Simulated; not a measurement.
**Question.** C (diamond, Fd-3m) is relaxed with PBE (plane waves, PAW). What lattice parameters of the conventional cell result?

**Answer.** a = 3.572 Å.

**Question.** Is it a metal or does it have a gap at this level?

**Answer.** A gap of 4.13 eV, indirect.

Measured, for comparison: gap (eV) 5.48 [0 K or low temperature; as given in arXiv:1206.3780] against 4.13; a (Å) 3.553 [static lattice; 0 K; as given in Daniel Mejia-Rodriguez, S. B. Trickey, Physical review. B. (2018), arXiv:1807.09216] against 3.572. The calculation is for a static lattice.

The PBE relaxation kept the symmetry of its start.

Potentials: the earlier of the program's two PAW sets.
